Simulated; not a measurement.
TaSi2 in space group P6_422 (No. 181; Ta on 3c, Si on 6i), plane-wave PAW r²SCAN, all energies at zero smearing, with the estimated change up to a 700 eV cutoff added, with one set of potentials and settings (totals compare only within such a set). Cell of 9 atoms (3 Ta, 6 Si): -33671.508 eV.

```
element             reference phase  E (eV/atom)
-------  --------------------------  -----------
Ta       Im-3m, 1 atoms in the cell   -9944.3222
Si       Fd-3m, 2 atoms in the cell    -639.0667
```

Formation energy per atom, worked out: (-33671.508 − 3×(-9944.3222) − 6×(-639.0667))/9 = -0.460 eV/atom (-44 kJ per mol of atoms), at 0 K, without zero-point energy or fitted corrections.

Measured, for comparison: ΔH_f (eV/atom) -0.48 [room temperature; 298 K; as given in Amanda Wang, Ryan Kingsbury, Matthew McDermott et al., Scientific Reports (2021), doi:10.1038/s41598-021-94550-5] against -0.46. The calculation is for a static lattice.

The workflow started from a Materials Project entry (that database holds measured and hypothetical structures alike); the Crystallography Open Database files this formula in space group No. 181, but the cells were not matched. Its standing as an ambient phase is unchecked. Symmetry was held in the r²SCAN relaxation; whether a distortion lowers the energy is not shown. No spin polarisation was allowed. The references are the lowest solids computed at this level, not always the standard phases. Spin–orbit coupling is left out wherever it is not named.

Potentials: the later of the program's two PAW sets.
